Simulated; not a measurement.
**P2HS (doublet): relaxing a cheap start**

Aim: relax a generated start of P2HS (doublet) and see which bonds hold.

Method: UKS PBE0/def2-TZVP; program: unnamed code, Gaussian basis.

### Step 1. The starting structure

4 atoms, charge 0, spin multiplicity 2.

Atoms are counted from 1 here; the program's logs count them from 0.

Bond lengths: P1–S2 2.061 Å, P1–H4 1.394 Å, S2–P3 1.997 Å. Angles: S2–P1–H4 88.7°, P1–S2–P3 115.1°.

Geometry (Å):

```xyz
4
charge 0, multiplicity 2
P    -1.6996   -0.3787   -0.0032
S     0.0510    0.7082    0.0053
P     1.7251   -0.3812   -0.0025
H    -2.4073    0.8220    0.0056
```

The start was built by rule and, where that kept it together, relaxed with GFN2-xTB. Sticks and bond lists go by distance. 

### Step 2. Relaxation

The input, in.yaml:

```yaml
crystal:
  periodic: [false, false, false]
  atoms:
    - {symbol: P, position_ang: [-1.699581, -0.378739, -0.003208]}
    - {symbol: S, position_ang: [0.051009, 0.708221, 0.005306]}
    - {symbol: P, position_ang: [1.725113, -0.381183, -0.002468]}
    - {symbol: H, position_ang: [-2.407299, 0.822026, 0.005612]}
basis:
  gaussian: {orbitals: def2-TZVP}
magnetization: {spin_polarized: true, initial_magnetization: 1}
hamiltonian: {xc: pbe0}
relax: {f_tol: 0.004, max_steps: 80}
```

Launch:

```
$ dft run in.yaml --threads 1 --pin off --events-out ev --progress --plain --max-ram 2176MiB
```

The program printed, cut to the lines that bear on the results:

```text
Functional definition: PBE0
  name "PBE0"
  cite "Adamo & Barone, J. Chem. Phys. 110, 6158 (1999) doi:10.1063/1.478522"
  cite "Perdew, Burke & Ernzerhof, Phys. Rev. Lett. 77, 3865 (1996) doi:10.1103/PhysRevLett.77.3865"
  parent pbe
[...]
879 factors; their error is unknown
[...]
mean field -29417.75642895 eV, -1081.0826086926 hartree, gradient 1.5e-5 eV, S^2 1.310295; 9 other end points of the search recorded, 0 dependent functions left out
[...]
reference -29417.75645401 eV, -1081.0826096133 hartree; 24, 23 occupied and 93, 94 virtual orbitals, 879 factors
relax step   1: F+E_penalty+E_count = -29417.75642895 eV  Δ(F+E_penalty+E_count) = +0.000e0 eV  max|allowed force component| = 5.877e-1 eV/Å  Δτ_max = 0.0000 Å  (235 SCF iters, accepted)
[...]
relax step   5: F+E_penalty+E_count = -29417.77263482 eV  Δ(F+E_penalty+E_count) = -7.435e-5 eV  max|allowed force component| = 4.769e-3 eV/Å  Δτ_max = 0.0041 Å  (79 SCF iters, accepted)
[...]
relax step   6: F+E_penalty+E_count = -29417.77263757 eV  Δ(F+E_penalty+E_count) = -2.752e-6 eV  max|allowed force component| = 2.931e-4 eV/Å  Δτ_max = 0.0007 Å  (70 SCF iters, accepted)
879 factors; their error is unknown
[...]
mean field -29417.77263757 eV, -1081.0832043484 hartree, gradient 2.9e-5 eV, S^2 1.360742; 9 other end points of the search recorded, 0 dependent functions left out
[...]
reference -29417.77266265 eV, -1081.0832052700 hartree; 24, 23 occupied and 93, 94 virtual orbitals, 879 factors
Total energy: -29417.77266265 eV, -1081.0832052700 hartree
Atom 0 at    -1.669204    -0.382546    -0.003230 Å, force    -0.000276     0.000287     0.000002 eV/Å
Atom 1 at     0.058329     0.744310     0.005577 Å, force    -0.000040     0.000090     0.000001 eV/Å
Atom 2 at     1.717109    -0.408812    -0.002676 Å, force     0.000190    -0.000084    -0.000001 eV/Å
Atom 3 at    -2.436992     0.817373     0.005571 Å, force     0.000126    -0.000293    -0.000002 eV/Å
Dipole moment:    -0.074107     0.062788     0.000453 e Å
```

It took 66 s on 1 thread of Intel Xeon 6975P-C, shared host; peak memory 0.44 GiB.

Step by step:

| step | energy from step 1 (eV) | largest force component (eV/Å) |
| --- | --- | --- |
| 1 | 0.0000 | 0.5877 |
| 2 | -0.0137 | 0.2199 |
| 3 | -0.0161 | 0.0276 |
| 4 | -0.0161 | 0.0314 |
| 5 | -0.0162 | 0.0048 |
| 6 | -0.0162 | 0.0003 |

Bond lengths before and after, largest changes first:

| bond | before (Å) | after (Å) | change (Å) |
| --- | --- | --- | --- |
| P1–H4 | 1.394 | 1.425 | +0.031 |
| S2–P3 | 1.997 | 2.020 | +0.023 |
| P1–S2 | 2.061 | 2.063 | +0.002 |

Mulliken charges at the end point, from the report:

| atom | value (e) |
| --- | --- |
| P1 | -0.06 |
| S2 | -0.06 |
| P3 | 0.03 |
| H4 | 0.09 |

At the end: Bond lengths: P1–S2 2.063 Å, P1–H4 1.425 Å, S2–P3 2.020 Å. Angles: S2–P1–H4 89.5°, P1–S2–P3 112.1°.

### Step 3. What came out

```
                  quantity           value
                     steps               6
             energy gained        0.016 eV
shift from the start (rms)         0.032 Å
              total energy  -29417.7727 eV
             dipole moment          0.47 D
                      ⟨S²⟩           1.361
```

What this shows: The bonds of the start are those of the end. P1–H4 went from 1.394 to 1.425 Å. The determinant is spin-contaminated (excess 0.61). No vibrations were run, so this is a stationary point, not a proven minimum, and this spin need not be the ground state's.
